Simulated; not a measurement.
# CH7NSi: single points with varied inputs, part 2 of 2

Gaussian basis; the settings change from run to run. The steps go on from the part before.

### Step 7. r2SCAN0/aug-cc-pVDZ

Set apart from the defaults: coordinates scaled by 1.05, density fitting with cc-pVTZ-jkfit, the search for lower states set to off.

in.yaml

```yaml
crystal:
  periodic: [false, false, false]
  atoms:
    - {symbol: N, position_ang: [-1.369674, 0.549414, -0.563998]}
    - {symbol: C, position_ang: [0.150800, 0.612496, -0.395128]}
    - {symbol: Si, position_ang: [0.753105, -0.784043, 0.868879]}
    - {symbol: H, position_ang: [-1.666098, -0.379418, -0.986335]}
    - {symbol: H, position_ang: [-1.718118, 1.314124, -1.214727]}
    - {symbol: H, position_ang: [0.430122, 1.627819, 0.067534]}
    - {symbol: H, position_ang: [0.755692, 0.528071, -1.377699]}
    - {symbol: H, position_ang: [0.249160, -2.181352, 0.376684]}
    - {symbol: H, position_ang: [0.187218, -0.526514, 2.299128]}
    - {symbol: H, position_ang: [2.314944, -0.814146, 0.928706]}
basis:
  gaussian: {orbitals: aug-cc-pVDZ, fitting: {mean_field: cc-pVTZ-jkfit}}
hamiltonian: {xc: {name: r2SCAN0}}
scf: {lower_state_search: off}
output: {forces: true}
```

The run is started by

```sh
dft run in.yaml --threads 2 --pin off --events-out ev --progress --plain --max-ram 4352MiB
```

The log of the run (excerpt; [...] marks lines left out):

```text
Functional definition: r2SCAN0
  name "r2SCAN0"
  cite "Bursch, Neugebauer, Ehlert & Grimme, J. Chem. Phys. 156, 134105 (2022) doi:10.1063/5.0086040"
  cite "Furness, Kaplan, Ning, Perdew & Sun, J. Phys. Chem. Lett. 11, 8208 (2020) doi:10.1021/acs.jpclett.0c02405"
  cite "Furness, Kaplan, Ning, Perdew & Sun, J. Phys. Chem. Lett. 11, 9248 (2020) doi:10.1021/acs.jpclett.0c03077"
  parent r2scan
[...]
489 factors; integrals over basis functions are off by at most 2.4e-1 eV
[...]
mean field -10515.45309436 eV, -386.4357735876 hartree, gradient 6.2e-6 eV, S^2 0.000000; 0 other end points of the search recorded, 0 dependent functions left out
[...]
reference -10515.45311419 eV, -386.4357743165 hartree; 17, 17 occupied and 119, 119 virtual orbitals, 489 factors
Total energy: -10515.45311419 eV, -386.4357743165 hartree
[...]
Atom 1 at     0.150800     0.612496    -0.395128 Å, force    -0.210792     0.253233    -0.210682 eV/Å
Atom 2 at     0.753105    -0.784043     0.868879 Å, force    -0.149140     0.047535    -0.131923 eV/Å
Atom 3 at    -1.666098    -0.379418    -0.986335 Å, force     0.698385     1.747166     0.625166 eV/Å
Atom 4 at    -1.718118     1.314124    -1.214727 Å, force     0.795931    -1.469331     1.062992 eV/Å
Atom 5 at     0.430122     1.627819     0.067534 Å, force    -0.526801    -1.375884    -0.650221 eV/Å
Atom 6 at     0.755692     0.528071    -1.377699 Å, force    -0.893125     0.078683     1.306313 eV/Å
Atom 7 at     0.249160    -2.181352     0.376684 Å, force     0.356524     0.997277     0.342038 eV/Å
Atom 8 at     0.187218    -0.526514     2.299128 Å, force     0.405818    -0.166115    -1.039106 eV/Å
Atom 9 at     2.314944    -0.814146     0.928706 Å, force    -1.120162     0.050740    -0.062122 eV/Å
Dipole moment:     0.045351     0.082399    -0.304906 e Å
Checks for a lower state left out: stability, starts, cluster_reference, orbital_swaps, neighbouring_geometries, increment
```

Run time: 2 s. Hardware: 2 threads of Arm Neoverse V2, shared host.

Largest force 1.983 eV/Å, dipole 1.53 D.

### Step 8. r2SCAN/pcseg-2

Set apart from the defaults: a point charge of 0.50 e beside it.

in.yaml

```yaml
crystal:
  periodic: [false, false, false]
  atoms:
    - {symbol: N, position_ang: [-1.304451, 0.523252, -0.537141]}
    - {symbol: C, position_ang: [0.143619, 0.583329, -0.376313]}
    - {symbol: Si, position_ang: [0.717243, -0.746708, 0.827504]}
    - {symbol: H, position_ang: [-1.586760, -0.361350, -0.939366]}
    - {symbol: H, position_ang: [-1.636303, 1.251546, -1.156883]}
    - {symbol: H, position_ang: [0.409640, 1.550304, 0.064318]}
    - {symbol: H, position_ang: [0.719706, 0.502924, -1.312094]}
    - {symbol: H, position_ang: [0.237295, -2.077478, 0.358747]}
    - {symbol: H, position_ang: [0.178303, -0.501442, 2.189645]}
    - {symbol: H, position_ang: [2.204708, -0.775377, 0.884482]}
basis:
  gaussian: {orbitals: pcseg-2, point_charges: [{charge: 0.50, position_ang: [7.182, 0.435, 0.399]}]}
hamiltonian: {xc: {name: r2SCAN}}
output: {forces: true}
```

The command is unchanged.

The log of the run (excerpt; [...] marks lines left out):

```text
Functional definition: r2SCAN
  name "r2SCAN"
  cite "Furness, Kaplan, Ning, Perdew & Sun, J. Phys. Chem. Lett. 11, 8208 (2020) doi:10.1021/acs.jpclett.0c02405"
  cite "Furness, Kaplan, Ning, Perdew & Sun, J. Phys. Chem. Lett. 11, 9248 (2020) doi:10.1021/acs.jpclett.0c03077"
  parent r2scan
[...]
934 factors; their error is unknown
[...]
mean field -10517.46058740 eV, -386.5095475961 hartree, gradient 2.2e-5 eV, S^2 0.000000; 0 other end points of the search recorded, 0 dependent functions left out
[...]
reference -10517.46060424 eV, -386.5095482151 hartree; 17, 17 occupied and 175, 175 virtual orbitals, 934 factors
Total energy: -10517.46060424 eV, -386.5095482151 hartree
Atom 0 at    -1.304451     0.523252    -0.537141 Å, force    -0.162080    -0.028221     0.005775 eV/Å
Atom 1 at     0.143619     0.583329    -0.376313 Å, force     0.231960     0.029293     0.033564 eV/Å
Atom 2 at     0.717243    -0.746708     0.827504 Å, force    -0.168331    -0.058580     0.039679 eV/Å
Atom 3 at    -1.586760    -0.361350    -0.939366 Å, force    -0.017177     0.007040    -0.010663 eV/Å
Atom 4 at    -1.636303     1.251546    -1.156883 Å, force    -0.011086    -0.001102     0.005064 eV/Å
Atom 5 at     0.409640     1.550304     0.064318 Å, force    -0.016816    -0.004656    -0.022499 eV/Å
Atom 6 at     0.719706     0.502924    -1.312094 Å, force     0.015523     0.007812    -0.026122 eV/Å
Atom 7 at     0.237295    -2.077478     0.358747 Å, force     0.052365     0.049906     0.013259 eV/Å
Atom 8 at     0.178303    -0.501442     2.189645 Å, force     0.054822    -0.005451    -0.039937 eV/Å
Atom 9 at     2.204708    -0.775377     0.884482 Å, force     0.027784     0.008686    -0.002556 eV/Å
Dipole moment:    -0.056253     0.092636    -0.332165 e Å
```

It took 3.6 s on 2 threads of Arm Neoverse V2, shared host.

Largest force 0.236 eV/Å, dipole 1.68 D.

### Step 9. wB97M-V/aug-cc-pVDZ

Changes to in.yaml since step 8:

```diff
@@ -14,4 +14,3 @@
 basis:
-  gaussian: {orbitals: pcseg-2, point_charges: [{charge: 0.50, position_ang: [7.182, 0.435, 0.399]}]}
-hamiltonian: {xc: {name: r2SCAN}}
-output: {forces: true}
+  gaussian: {orbitals: aug-cc-pVDZ}
+hamiltonian: {xc: {name: wB97M-V}}
```

Same command.

The log of the run (excerpt; [...] marks lines left out):

```text
Functional definition: wB97M-V
  name "wB97M-V"
  cite "Mardirossian & Head-Gordon, J. Chem. Phys. 144, 214110 (2016) doi:10.1063/1.4952647"
  cite "Becke, J. Chem. Phys. 107, 8554 (1997) doi:10.1063/1.475007"
  cite "Vydrov & Van Voorhis, J. Chem. Phys. 133, 244103 (2010) doi:10.1063/1.3521275"
  # Of w^i u^j: cxij and so on, Table III.
[...]
  gx(w, u) = 1 - cx + cx01*u + cx10*w
  gss(w, u) = css00 + css04*u^4 + css10*w + css20*w^2 + css43*w^4*u^3
  gos(w, u) = cos00 + cos10*w + (cos20 + cos21*u)*w^2 + (cos60 + cos61*u)*w^6
[...]
      + integral(e_c_pw_mod_opposite_spin*gos(b97_w_opposite, b97_u_opposite)) + vv10(b, c)
1257 factors; their error is unknown
587 factors; integrals over basis functions are off by at most 5.8e-6 eV
[...]
mean field -10516.38028254 eV, -386.4698471249 hartree, gradient 7.9e-5 eV, S^2 0.000000; 0 other end points of the search recorded, 0 dependent functions left out
reference -10516.38037576 eV, -386.4698505505 hartree; 17, 17 occupied and 119, 119 virtual orbitals, 1257 factors
Total energy: -10516.38037576 eV, -386.4698505505 hartree
```

Wall time 7.5 s (2 threads of Arm Neoverse V2, shared host).

### Step 10. PBEsol/def2-mTZVPP

This run has atoms shaken by 0.08 Å.

in.yaml

```yaml
crystal:
  periodic: [false, false, false]
  atoms:
    - {symbol: N, position_ang: [-1.336817, 0.458127, -0.561348]}
    - {symbol: C, position_ang: [0.185885, 0.610709, -0.290806]}
    - {symbol: Si, position_ang: [0.785488, -0.724890, 0.740901]}
    - {symbol: H, position_ang: [-1.549083, -0.308869, -0.925407]}
    - {symbol: H, position_ang: [-1.619221, 1.372131, -1.010983]}
    - {symbol: H, position_ang: [0.363982, 1.514517, 0.089794]}
    - {symbol: H, position_ang: [0.671591, 0.724099, -1.521062]}
    - {symbol: H, position_ang: [0.204887, -2.021771, 0.311386]}
    - {symbol: H, position_ang: [0.286179, -0.603482, 2.204318]}
    - {symbol: H, position_ang: [2.103234, -0.640686, 0.727354]}
basis:
  gaussian: {orbitals: def2-mTZVPP}
hamiltonian: {xc: {name: PBEsol}}
output: {forces: true}
```

The command is unchanged.

The log of the run (excerpt; [...] marks lines left out):

```text
Functional definition: PBEsol
  name "PBEsol"
  cite "Perdew et al., Phys. Rev. Lett. 100, 136406 (2008) doi:10.1103/PhysRevLett.100.136406"
  cite "Perdew, Burke & Ernzerhof, Phys. Rev. Lett. 77, 3865 (1996) doi:10.1103/PhysRevLett.77.3865"
  parent pbesol
[...]
988 factors; their error is unknown
[...]
mean field -10483.83103599 eV, -385.2736843767 hartree, gradient 2.5e-5 eV, S^2 0.000000; 0 other end points of the search recorded, 0 dependent functions left out
[...]
reference -10483.83107284 eV, -385.2736857310 hartree; 17, 17 occupied and 88, 88 virtual orbitals, 988 factors
Total energy: -10483.83107284 eV, -385.2736857310 hartree
Atom 0 at    -1.336817     0.458127    -0.561348 Å, force     4.188124    10.876859     5.367660 eV/Å
Atom 1 at     0.185885     0.610709    -0.290806 Å, force    -2.771893    -2.700676    -7.013494 eV/Å
Atom 2 at     0.785488    -0.724890     0.740901 Å, force    -3.923237    -1.196202     1.823834 eV/Å
Atom 3 at    -1.549083    -0.308869    -0.925407 Å, force    -2.462945    -8.388600    -4.705145 eV/Å
Atom 4 at    -1.619221     1.372131    -1.010983 Å, force    -0.153705    -1.864179     0.213488 eV/Å
Atom 5 at     0.363982     1.514517     0.089794 Å, force     0.632029     4.125830     1.875252 eV/Å
Atom 6 at     0.671591     0.724099    -1.521062 Å, force    -0.455785    -0.605810     3.399103 eV/Å
Atom 7 at     0.204887    -2.021771     0.311386 Å, force     0.139563    -0.285266    -0.280416 eV/Å
Atom 8 at     0.286179    -0.603482     2.204318 Å, force     0.255274     0.139677    -0.702833 eV/Å
Atom 9 at     2.103234    -0.640686     0.727354 Å, force     4.552574    -0.101633     0.022552 eV/Å
Dipole moment:     0.067868     0.147970    -0.272498 e Å
```

Run time: 1.1 s. Hardware: 2 threads of Arm Neoverse V2, shared host.

Largest force 12.832 eV/Å, dipole 1.52 D.

### Step 11. All runs side by side

```csv
level,charge,multiplicity,geometry,functions,energy (eV),time
RPA/def2-mTZVP,0,1,shaken,81,-10505.392,2.2 s
wB97X-V/6-31G,0,1,"relaxed, point charge",45,-10513.801,3.8 s
SVWN5/6-31++G**,0,1,relaxed,103,-10463.048,0.75 s
B3LYP5/ANO-RCC-VTZP,0,3,relaxed,192,-10529.708,13 s
B97M-V/def2-TZVP,1,2,relaxed,141,-10507.888,8 s
r2SCAN0/aug-cc-pVDZ,0,1,scaled,136,-10515.453,2 s
r2SCAN/pcseg-2,0,1,"relaxed, point charge",192,-10517.461,3.6 s
wB97M-V/aug-cc-pVDZ,0,1,relaxed,136,-10516.380,7.5 s
PBEsol/def2-mTZVPP,0,1,shaken,105,-10483.831,1.1 s
```

### Step 12. Outcome

The summary covers parts 1 to 2.

| quantity | value |
| --- | --- |
| runs | 9 |
| quickest | SVWN5/6-31++G**, 0.75 s |
| slowest | B3LYP5/ANO-RCC-VTZP, 13 s |
| spread of total energies, same state and geometry | 53.3 eV |

B3LYP5/ANO-RCC-VTZP took 17 times as long as SVWN5/6-31++G**. The jobs differ in tasks and options as well as level. The totals spread over 53 eV; they can't be compared across methods or bases.
